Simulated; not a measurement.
# BH3 (singlet): correlated methods under varied settings at distance B1–H2 = 1.335 Å

What do other methods and options give for BH3 (singlet) at this geometry, and how long do they take?

Method: the settings change from run to run; program: unnamed code, Gaussian basis.

18 further runs of the same task are left out: 4 for a known fault of the program, 10 that didn't finish, 4 set aside as unsound or not needed.

### Step 1. What is computed

The geometry derives from a PBE0/def2-TZVP stationary point (not a proven minimum). One bond is set to the value named and the two fragments are kept rigid.

4 atoms, charge 0, spin multiplicity 1.

Atoms are counted from 1 here; the program's logs count them from 0.

Bond lengths: B1–H2 1.335 Å, B1–H3 1.193 Å, B1–H4 1.193 Å. Angles: H2–B1–H3 120.0°, H2–B1–H4 120.0°, H3–B1–H4 120.0°.

### Step 2. HF/cc-pVDZ

in.yaml reads:

```yaml
crystal:
  periodic: [false, false, false]
  atoms:
    - {symbol: B, position_ang: [-0.010311, -0.000126, 0.000002]}
    - {symbol: H, position_ang: [1.324590, 0.016158, -0.000286]}
    - {symbol: H, position_ang: [-0.619606, 1.026086, -0.002835]}
    - {symbol: H, position_ang: [-0.594391, -1.040895, 0.003097]}
basis:
  gaussian: {orbitals: cc-pVDZ}
magnetization: {spin_polarized: true, initial_magnetization: 0}
hamiltonian: {xc: hf}
output: {forces: true, orbitals: {seedname: orbitals}}
```

On the command line:

```sh
> dft run in.yaml --threads 1 --pin off --events-out ev --progress --plain --max-ram 2393MiB
```

Output:

```text
Functional definition: HF
  name "HF"
  cite "Fock, Z. Phys. 61, 126 (1930) doi:10.1007/BF01340294"
  parent pbe
  exchange = exact_x
  correlation = 0
259 factors; integrals over basis functions are off by at most 1.2e-3 eV
mean field evaluation 1: about -717.5267 eV, gradient 6.6e0 eV
mean field evaluation 2: about -717.5265 eV, gradient 6.6e0 eV
mean field evaluation 4: about -717.9374 eV, gradient 1.4e-1 eV
mean field evaluation 8: about -717.9377 eV, gradient 1.4e-4 eV
mean field -717.93773278 eV, -26.3837250440 hartree, gradient 2.3e-5 eV, S^2 0.000000; 0 other end points of the search recorded, 0 dependent functions left out
the calculation of the forces begins
reference -717.93773278 eV, -26.3837250440 hartree; 4, 4 occupied and 25, 25 virtual orbitals, 259 factors
Total energy: -717.93773278 eV, -26.3837250440 hartree
Atom 0 at    -0.010311    -0.000126     0.000002 Å, force     2.458102     0.029985    -0.000531 eV/Å
Atom 1 at     1.324590     0.016158    -0.000286 Å, force    -2.526998    -0.030825     0.000546 eV/Å
Atom 2 at    -0.619606     1.026086    -0.002835 Å, force     0.032931     0.124767    -0.000364 eV/Å
Atom 3 at    -0.594391    -1.040895     0.003097 Å, force     0.035965    -0.123927     0.000349 eV/Å
Dipole moment:    -0.048709    -0.000594     0.000011 e Å
```

Wall time 0.09 s (1 thread of Intel Xeon 6975P-C, shared host).

From the report: ⟨S²⟩ of the determinant 0.000 (pure singlet: 0.00).

### Step 3. FCI/STO-3G

in.yaml: that of step 2 with these lines changed.

```diff
@@ -8,5 +8,4 @@
 basis:
-  gaussian: {orbitals: cc-pVDZ}
-magnetization: {spin_polarized: true, initial_magnetization: 0}
-hamiltonian: {xc: hf}
-output: {forces: true, orbitals: {seedname: orbitals}}
+  gaussian: {orbitals: STO-3G}
+correlation: {method: fci, electrons: all}
+output: {forces: true}
```

Same command.

Output:

```text
Functional definition: HF
  name "HF"
  cite "Fock, Z. Phys. 61, 126 (1930) doi:10.1007/BF01340294"
  parent pbe
  exchange = exact_x
  correlation = 0
108 factors; integrals over basis functions are off by at most 4.3e-8 eV
mean field evaluation 1: about -708.3179 eV, gradient 1.1e1 eV
mean field evaluation 2: about -708.3119 eV, gradient 1.1e1 eV
mean field evaluation 4: about -708.9423 eV, gradient 3.8e-1 eV
mean field evaluation 8: about -708.9424 eV, gradient 3.1e-5 eV
mean field -708.94241844 eV, -26.0531533394 hartree, gradient 2.4e-7 eV, S^2 0.000000; 0 other end points of the search recorded, 0 dependent functions left out
reference -708.94241844 eV, -26.0531533394 hartree; 4, 4 occupied and 4, 4 virtual orbitals, 108 factors
state -710.53743741 eV, -26.1117692053 hartree
the calculation of the forces begins
Total energy: -710.53743741 eV, -26.1117692053 hartree
Atom 0 at    -0.010311    -0.000126     0.000002 Å, force     3.028325     0.036941    -0.000654 eV/Å
Atom 1 at     1.324590     0.016158    -0.000286 Å, force    -3.402923    -0.041510     0.000735 eV/Å
Atom 2 at    -0.619606     1.026086    -0.002835 Å, force     0.189746    -0.198319     0.000535 eV/Å
Atom 3 at    -0.594391    -1.040895     0.003097 Å, force     0.184852     0.202888    -0.000616 eV/Å
Dipole moment:    -0.013075    -0.000159     0.000003 e Å
```

It took 0.21 s on 1 thread of Intel Xeon 6975P-C, shared host.

From the report: 1,250 determinants, symmetry A1.

### Step 4. CCSDT(Q)/B/6-31G

in.yaml: that of step 3 with these lines changed.

```diff
@@ -8,4 +8,5 @@
 basis:
-  gaussian: {orbitals: STO-3G}
-correlation: {method: fci, electrons: all}
-output: {forces: true}
+  gaussian: {orbitals: 6-31G}
+magnetization: {spin_polarized: true, initial_magnetization: 0}
+hamiltonian: {xc: {name: r2SCAN}}
+correlation: {method: ccsdt_q_b, electrons: outside_noble_gas}
```

Same command.

Output:

```text
Functional definition: r2SCAN
  name "r2SCAN"
  cite "Furness, Kaplan, Ning, Perdew & Sun, J. Phys. Chem. Lett. 11, 8208 (2020) doi:10.1021/acs.jpclett.0c02405"
  cite "Furness, Kaplan, Ning, Perdew & Sun, J. Phys. Chem. Lett. 11, 9248 (2020) doi:10.1021/acs.jpclett.0c03077"
  parent r2scan
  parameter k0 = 0.174
  parameter k1 = 0.065
  parameter a1 = 4.9479
  exchange = r2scan_x(k0 = k0, k1 = k1, a1 = a1)
  correlation = r2scan_c
340 factors; integrals over basis functions are off by at most 1.2e-7 eV
mean field evaluation 1: about -722.4938 eV, gradient 6.0e0 eV
mean field evaluation 2: about -722.4733 eV, gradient 6.1e0 eV
mean field evaluation 4: about -722.7748 eV, gradient 5.7e-1 eV
mean field evaluation 8: about -722.7765 eV, gradient 5.3e-4 eV
mean field -722.77653391 eV, -26.5615477058 hartree, gradient 1.9e-6 eV, S^2 0.000000; 0 other end points of the search recorded, 0 dependent functions left out
1 core orbitals not correlated: weight in the atoms' cores, before any rotation towards them, 1.000 or more for the frozen orbitals, at most 0.000 for the correlated occupied ones
reference -717.47230405 eV, -26.3666208538 hartree; 3, 3 occupied and 11, 11 virtual orbitals, 340 factors
second order -1.55030974 eV of doubles, -0.03236004 eV of singles
cycle   1  -1.91870483 eV  change   -3.4e-1 eV  update   4.2e-2
cycle   2  -2.08014927 eV  change   -1.6e-1 eV  update   1.6e-2
cycle   3  -2.08861681 eV  change   -8.5e-3 eV  update   3.4e-3
cycle   4  -2.08889393 eV  change   -2.8e-4 eV  update   9.1e-4
cycle   5  -2.08880986 eV  change    8.4e-5 eV  update   2.4e-4
cycle   6  -2.08887915 eV  change   -6.9e-5 eV  update   7.2e-5
cycle   7  -2.08889143 eV  change   -1.2e-5 eV  update   1.6e-5
cycle   8  -2.08888799 eV  change    3.4e-6 eV  update   4.4e-6
cycle   9  -2.08888804 eV  change   -4.9e-8 eV  update   1.1e-6
cycle  10  -2.08888803 eV  change    9.8e-9 eV  update   3.4e-7
perturbative correction -0.00048157 eV, -0.0000176974 hartree
Total energy: -719.56167365 eV, -26.4434037703 hartree
```

Run time: 1.4 s. Hardware: 1 thread of Intel Xeon 6975P-C, shared host.

From the report: ⟨S²⟩ of the determinant 0.000 (pure singlet: 0.00); correlation -2.0894 eV; T1 0.008; largest double amplitude 0.07. The orbitals are Kohn-Sham ones, so correlation energy and T1 don't compare with those on Hartree-Fock orbitals.

### Step 5. CISD/def2-TZVP

in.yaml reads:

```yaml
crystal:
  periodic: [false, false, false]
  atoms:
    - {symbol: B, position_ang: [-0.010311, -0.000126, 0.000002]}
    - {symbol: H, position_ang: [1.324590, 0.016158, -0.000286]}
    - {symbol: H, position_ang: [-0.619606, 1.026086, -0.002835]}
    - {symbol: H, position_ang: [-0.594391, -1.040895, 0.003097]}
basis:
  gaussian: {orbitals: def2-TZVP}
correlation: {active_space: {ras: {orbitals: [3, 0, 45], electrons: 6, max_holes: 2, max_particles: 2}, fixed_orbitals: true}}
accuracy: high
scf: {lower_state_search: light}
```

Same command.

Output:

```text
Functional definition: HF
  name "HF"
  cite "Fock, Z. Phys. 61, 126 (1930) doi:10.1007/BF01340294"
  parent pbe
  exchange = exact_x
  correlation = 0
839 factors; integrals over basis functions are off by at most 3.6e-9 eV
mean field evaluation 1: about -717.7211 eV, gradient 9.6e0 eV
mean field evaluation 2: about -717.7213 eV, gradient 9.6e0 eV
mean field evaluation 4: about -718.1687 eV, gradient 1.5e-1 eV
mean field evaluation 8: about -718.1688 eV, gradient 1.2e-4 eV
mean field -718.16877326 eV, -26.3922156250 hartree, gradient 7.9e-8 eV, S^2 0.000000; 0 other end points of the search recorded, 0 dependent functions left out
reference -718.16877326 eV, -26.3922156250 hartree; 4, 4 occupied and 45, 45 virtual orbitals, 839 factors
state -721.58865388 eV, -26.5178939198 hartree
Total energy: -721.58865388 eV, -26.5178939198 hartree
```

Run time: 0.57 s. Hardware: 1 thread of Intel Xeon 6975P-C, shared host.

From the report: 7,218 determinants.

### Step 6. CCSDTQ/STO-3G

in.yaml reads:

```yaml
crystal:
  periodic: [false, false, false]
  atoms:
    - {symbol: B, position_ang: [-0.010311, -0.000126, 0.000002]}
    - {symbol: H, position_ang: [1.324590, 0.016158, -0.000286]}
    - {symbol: H, position_ang: [-0.619606, 1.026086, -0.002835]}
    - {symbol: H, position_ang: [-0.594391, -1.040895, 0.003097]}
basis:
  gaussian: {orbitals: STO-3G, fitting: {mean_field: def2-universal-jkfit}}
magnetization: {spin_polarized: true, initial_magnetization: 0}
hamiltonian: {xc: {name: PBE0}}
correlation: {method: ccsdtq, electrons: outside_noble_gas}
scf: {lower_state_search: off}
```

The command is unchanged.

Output:

```text
Functional definition: PBE0
  name "PBE0"
  cite "Adamo & Barone, J. Chem. Phys. 110, 6158 (1999) doi:10.1063/1.478522"
  cite "Perdew, Burke & Ernzerhof, Phys. Rev. Lett. 77, 3865 (1996) doi:10.1103/PhysRevLett.77.3865"
  parent pbe
  parameter a = 0.25
  parameter kappa = 0.804
  parameter beta = 0.06672455060314922
  exchange = (1 - a)*pbe_x(kappa = kappa, mu = beta*pi^2/3) + a*exact_x
  correlation = pbe_c(beta = beta)
these checks for a lower state are left out or cut short: stability, starts, cluster_reference, orbital_swaps, neighbouring_geometries, increment
129 factors; integrals over basis functions are off by at most 5.1e-3 eV
mean field evaluation 1: about -713.4244 eV, gradient 5.4e0 eV
mean field evaluation 2: about -713.4245 eV, gradient 5.4e0 eV
mean field evaluation 4: about -713.6556 eV, gradient 1.1e-1 eV
mean field evaluation 8: about -713.6557 eV, gradient 4.6e-6 eV
mean field -713.65567793 eV, -26.2263624306 hartree, gradient 4.4e-6 eV, S^2 0.000000; 0 other end points of the search recorded, 0 dependent functions left out
1 core orbitals not correlated: weight in the atoms' cores, before any rotation towards them, 1.000 or more for the frozen orbitals, at most 0.000 for the correlated occupied ones
reference -708.91158722 eV, -26.0520203126 hartree; 3, 3 occupied and 4, 4 virtual orbitals, 129 factors
second order -1.07296058 eV of doubles, -0.02261200 eV of singles
cycle   1  -1.42091404 eV  change   -3.3e-1 eV  update   4.3e-2
cycle   2  -1.59751994 eV  change   -1.8e-1 eV  update   1.7e-2
cycle   3  -1.60377953 eV  change   -6.3e-3 eV  update   2.7e-3
cycle   4  -1.60505187 eV  change   -1.3e-3 eV  update   7.7e-4
cycle   5  -1.60489449 eV  change    1.6e-4 eV  update   1.6e-4
cycle   6  -1.60498630 eV  change   -9.2e-5 eV  update   3.3e-5
cycle   7  -1.60495398 eV  change    3.2e-5 eV  update   5.6e-6
cycle   8  -1.60496041 eV  change   -6.4e-6 eV  update   1.4e-6
cycle   9  -1.60495893 eV  change    1.5e-6 eV  update   4.1e-7
cycle  10  -1.60495953 eV  change   -6.0e-7 eV  update   9.9e-8
Total energy: -710.51654675 eV, -26.1110014876 hartree
Checks for a lower state left out: stability, starts, cluster_reference, orbital_swaps, neighbouring_geometries, increment
```

Run time: 3.2 s. Hardware: 1 thread of Intel Xeon 6975P-C, shared host.

From the report: ⟨S²⟩ of the determinant 0.000 (pure singlet: 0.00); correlation -1.6050 eV; T1 0.006; largest double amplitude 0.09. The orbitals are Kohn-Sham ones, so correlation energy and T1 don't compare with those on Hartree-Fock orbitals.

### Step 7. CCSDT(Q) on UHF/cc-pVDZ

in.yaml reads:

```yaml
crystal:
  periodic: [false, false, false]
  atoms:
    - {symbol: B, position_ang: [-0.010311, -0.000126, 0.000002]}
    - {symbol: H, position_ang: [1.324590, 0.016158, -0.000286]}
    - {symbol: H, position_ang: [-0.619606, 1.026086, -0.002835]}
    - {symbol: H, position_ang: [-0.594391, -1.040895, 0.003097]}
basis:
  gaussian: {orbitals: cc-pVDZ}
magnetization: {spin_polarized: true, initial_magnetization: 0}
correlation: {method: ccsdt_q, electrons: outside_noble_gas}
accuracy: high
output: {forces: true}
```

Launched as before.

Output:

```text
Functional definition: HF
  name "HF"
  cite "Fock, Z. Phys. 61, 126 (1930) doi:10.1007/BF01340294"
  parent pbe
  exchange = exact_x
  correlation = 0
605 factors; integrals over basis functions are off by at most 3.1e-9 eV
mean field evaluation 1: about -717.5267 eV, gradient 6.6e0 eV
mean field evaluation 2: about -717.5265 eV, gradient 6.6e0 eV
mean field evaluation 4: about -717.9375 eV, gradient 1.4e-1 eV
mean field evaluation 8: about -717.9377 eV, gradient 1.4e-4 eV
mean field evaluation 16: about -717.9377 eV, gradient 2.4e-3 eV
mean field -717.93773430 eV, -26.3837250999 hartree, gradient 2.6e-8 eV, S^2 0.000000; 1 other end points of the search recorded, 0 dependent functions left out
1 core orbitals not correlated: weight in the atoms' cores, before any rotation towards them, 1.000 or more for the frozen orbitals, at most 0.000 for the correlated occupied ones
reference -717.93773430 eV, -26.3837250999 hartree; 3, 3 occupied and 25, 25 virtual orbitals, 605 factors
second order -2.52530315 eV of doubles, -0.00000000 eV of singles
cycle   1  -3.02420003 eV  change   -5.0e-1 eV  update   4.8e-2
cycle   2  -3.24068621 eV  change   -2.2e-1 eV  update   1.7e-2
cycle   3  -3.24825245 eV  change   -7.6e-3 eV  update   3.3e-3
cycle   4  -3.24976510 eV  change   -1.5e-3 eV  update   1.2e-3
cycle   5  -3.24934734 eV  change    4.2e-4 eV  update   4.0e-4
cycle   6  -3.24938268 eV  change   -3.5e-5 eV  update   1.3e-4
cycle   7  -3.24947260 eV  change   -9.0e-5 eV  update   3.5e-5
cycle   8  -3.24946189 eV  change    1.1e-5 eV  update   7.5e-6
cycle   9  -3.24946022 eV  change    1.7e-6 eV  update   2.0e-6
cycle  10  -3.24946081 eV  change   -6.0e-7 eV  update   5.7e-7
cycle  11  -3.24946074 eV  change    6.8e-8 eV  update   2.3e-7
cycle  12  -3.24946067 eV  change    7.3e-8 eV  update   9.0e-8
cycle  13  -3.24946064 eV  change    2.5e-8 eV  update   2.9e-8
cycle  14  -3.24946063 eV  change    1.4e-8 eV  update   1.4e-8
cycle  15  -3.24946064 eV  change   -1.2e-8 eV  update   1.6e-8
cycle  16  -3.24946064 eV  change  -7.4e-10 eV  update   5.1e-9
cycle  17  -3.24946064 eV  change  -6.0e-10 eV  update   1.3e-9
cycle  18  -3.24946064 eV  change  -8.0e-11 eV  update  3.9e-10
perturbative correction -0.00101890 eV, -0.0000374439 hartree
the calculation of the forces begins
Total energy: -721.18821385 eV, -26.5031780199 hartree
Atom 0 at    -0.010311    -0.000126     0.000002 Å, force     2.453986     0.029935    -0.000530 eV/Å
Atom 1 at     1.324590     0.016158    -0.000286 Å, force    -2.234052    -0.027252     0.000482 eV/Å
Atom 2 at    -0.619606     1.026086    -0.002835 Å, force    -0.114304     0.354168    -0.000997 eV/Å
Atom 3 at    -0.594391    -1.040895     0.003097 Å, force    -0.105630    -0.356850     0.001044 eV/Å
Dipole moment:    -0.040624    -0.000496     0.000009 e Å
```

Wall time 12 s (1 thread of Intel Xeon 6975P-C, shared host); peak memory 0.5 GiB.

From the report: ⟨S²⟩ of the determinant 0.000 (pure singlet: 0.00); correlation -3.2505 eV; T1 0.006; largest double amplitude 0.05.

### Step 8. The runs in one table

Where basis and cores are those of an earlier FCI/cc-pVDZ run (-721.1884 eV), and the state is the same kind, the miss against it is given.

```tsv
level	correlated	functions	energy (eV)	from FCI (meV)	time
HF/cc-pVDZ		29	-717.9377	3250.7	0.09 s
FCI/STO-3G	all	8	-710.5374		0.21 s
CCSDT(Q)/B/6-31G (on r2SCAN orbitals)	outside noble gas	15	-719.5617		1.4 s
CISD/def2-TZVP	outside noble gas	49	-721.5887		0.57 s
CCSDTQ/STO-3G (on PBE0 orbitals)	outside noble gas	8	-710.5165		3.2 s
CCSDT(Q) on UHF/cc-pVDZ	outside noble gas	29	-721.1882	0.2	12 s
```

### Step 9. Outcome

| quantity | value |
| --- | --- |
| runs | 6 |
| quickest | HF/cc-pVDZ, 0.09 s |
| slowest | CCSDT(Q) on UHF/cc-pVDZ, 12 s |

**Reading.** Total energies in different bases, with other cores or another treatment of relativity can't be set against each other. CCSDT(Q) on UHF/cc-pVDZ took 128 times as long as HF/cc-pVDZ; the jobs differ in more than the method. Hartree-Fock, CASSCF and CASCI lack dynamic correlation by design.
